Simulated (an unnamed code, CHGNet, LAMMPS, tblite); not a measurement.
Elastic constant C12 of zinc-blende ZnS: levels of theory against measurement

Reference value: 62.7 GPa (measured, temperature not stated, not corrected to a static lattice, sources range from 62.7 to 65.0; as tabulated in Oses et al. (2018), arXiv:1811.08464).

### Question
What do ionic model grunwald2012, GFN1-xTB, CHGNet 0.3.0, LDA, PBE, PBEsol, r²SCAN, HSE06, PBE0 give, and how far is each from the reference?

### Answer

```json
[
 {"level (code)": "ionic model grunwald2012 (rigid ions, LAMMPS)", "value (GPa)": "73.7", "cell (Å³/atom)": "20.54", "difference (%)": "+17.5"},
 {"level (code)": "GFN1-xTB (tblite)", "value (GPa)": "43.3", "cell (Å³/atom)": "22.43", "difference (%)": "-31"},
 {"level (code)": "CHGNet 0.3.0 (CHGNet)", "value (GPa)": "47.1", "cell (Å³/atom)": "20.21", "difference (%)": "-25"},
 {"level (code)": "LDA (unnamed code)", "value (GPa)": "71.4", "cell (Å³/atom)": "18.57", "difference (%)": "+13.9"},
 {"level (code)": "PBE (unnamed code)", "value (GPa)": "55.8", "cell (Å³/atom)": "20.16", "difference (%)": "-11.0"},
 {"level (code)": "PBEsol (unnamed code)", "value (GPa)": "64.8", "cell (Å³/atom)": "19.21", "difference (%)": "+3.3"},
 {"level (code)": "r²SCAN (unnamed code)", "value (GPa)": "64.2", "cell (Å³/atom)": "19.56", "difference (%)": "+2.4"},
 {"level (code)": "HSE06 (unnamed code)", "value (GPa)": "60.9", "cell (Å³/atom)": "19.96", "difference (%)": "-2.9"},
 {"level (code)": "PBE0 (unnamed code)", "value (GPa)": "61.9", "cell (Å³/atom)": "19.90", "difference (%)": "-1.3"}
]
```

Leaving aside ionic model grunwald2012, which can be fitted to such values or carry a doubt: The reference's temperature isn't stated, so close values are not ranked against it. Off by more than 25 % (a bound picked here): GFN1-xTB (-31 %).

The measured value isn't corrected to a static lattice, so vibrations enter the comparison.  GFN1-xTB: the method was fitted mainly to molecules. GFN1-xTB: the run uses a supercell at the zone centre in place of a k mesh. Each level is taken at its own relaxed cell. Cutoffs and k meshes differ between the levels. The unnamed code's density-functional and Hartree–Fock values are scalar-relativistic unless marked +SOC, with PAW data made under PBE.

Empirical potentials (ionic model grunwald2012) are fitted to chosen data, which need not cover the solid at hand: agreement can be built in, and what lay outside the fit can be far off. Machine-learned potentials (CHGNet 0.3.0) are trained on DFT data, which may include these solids.

Differences are worked out from the printed values.

The unnamed code is a program for electronic structure.
